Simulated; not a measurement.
In r²SCAN in a plane-wave PAW code, RuS₂ in the cubic phase (Pa-3; Ru on 4a, S on 8c) relaxes to a = 5.633 Å. Ru has 6 nearest neighbours from 2.36 Å (octahedral); S has 4 nearest neighbours from 2.19 Å (tetrahedral). Against the elements it lies at -0.70 eV/atom, with no fitted shifts.

It is gapped at this level: 0.89 eV (indirect). The valence maximum lies on the Γ–X line, 90 % of the way from Γ and the conduction minimum at Γ.

Measured, for comparison: ΔH_f (eV/atom) -0.71 [room temperature; 298 K; as given in Amanda Wang, Ryan Kingsbury, Matthew McDermott et al., Scientific Reports (2021), doi:10.1038/s41598-021-94550-5] against -0.70. The calculation is for a static lattice.

Symmetry was held in the r²SCAN relaxation. The run is not spin-polarised. The references are the lowest solids computed at this level, not always the standard phases. Spin–orbit coupling is left out wherever it is not named.

Potentials: the earlier of the program's two PAW sets. The files were generated under PBE; for other functionals the program regenerates the frozen cores, and for LDA and PBEsol the local potential too.
